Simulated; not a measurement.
According to the unnamed program at the LDA level (PAW), K in the bcc (W type) structure (Im-3m) relaxes to a = 5.046 Å.

Electronic character: metallic (no gap).

Measured, for comparison: a (Å) 5.212 [static lattice; 0 K; as given in Gábor I. Csonka, John P. Perdew, Adrienn Ruzsinszky et al., Physical Review B (2009), arXiv:0903.4037] against 5.046. The calculation is for a static lattice.

Symmetry was held in the LDA relaxation.

Potentials: the later of the program's two PAW sets.
